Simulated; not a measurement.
# La2O3, first-principles data

La2O3:
```
CELL_PARAMETERS angstrom
      3.91922     0.00000     0.00000
     -1.95961     3.39415     0.00000
      0.00000     0.00000     6.13860
ATOMIC_POSITIONS crystal
  La 0.66667 0.33333 0.75260
  La 0.33333 0.66667 0.24740
  O  0.66667 0.33333 0.35460
  O  0.33333 0.66667 0.64540
  O  0.00000 0.00000 0.00000
```

Space group P-3m1 (No. 164), La2O3 or Ni2Al3 type; conventional cell a = 3.919 Å, b = 3.919 Å, c = 6.139 Å, α = 90.00°, β = 90.00°, γ = 120.00°.

Method: plane-wave PAW HSE06. The cell and atoms are relaxed at this level. Other levels are named where they apply.

**Cell and energy**

- Volume per atom: 16.33 Å³
- Density: 6.63 g/cm³

**Electronic structure**

- Band gap = 5.28 eV (indirect)
- Valence-band maximum = on the H–A line, 25 % of the way from H
- Conduction-band minimum = at K (2 equivalent valleys)
- Smallest direct gap on the standard path = 5.41 eV
- Gap with spin–orbit coupling = 5.27 eV (at the special points and the edges found without it)

**Mechanics**

* **Bulk modulus (Birch–Murnaghan fit)**: 117 GPa
* **Pressure derivative B′**: 3.6

**Charges**

- Bader charges: La +2.14, O -1.47 to -1.40 e

Measured values beside these (the calculation is for a static lattice, so differences also hold thermal and zero-point effects unless the basis says static lattice):

```tsv
quantity	measured	HSE06	basis and source
gap (eV)	5.50	5.28 (5.27 with spin–orbit coupling)	optical gap; temperature not stated; phase assumed; as given in arXiv:1208.0503
a (Å)	3.934	3.919	room temperature; 300 K; as given in Juan A. Santana, Jaron T. Krogel, Paul R. C. Kent et al., The Journal of Chemical Physics (2016), arXiv:1608.06321
c (Å)	6.130	6.139	temperature not stated; as given in arXiv:1107.4261
B₀ (GPa)	113	117	room temperature; 300 K; as given in Juan A. Santana, Jaron T. Krogel, Paul R. C. Kent et al., The Journal of Chemical Physics (2016), arXiv:1608.06321
```

The cell was relaxed with HSE06 under the symmetry of its start. The hybrid was solved on a coarse mesh, the path and, where they were found, the r²SCAN edge points; its band edges are the extreme levels among these. Spin–orbit coupling is left out wherever it is not named.

Potentials: the earlier of the program's two PAW sets. The files were generated under PBE; for other functionals the program regenerates the frozen cores, and for LDA and PBEsol the local potential too.
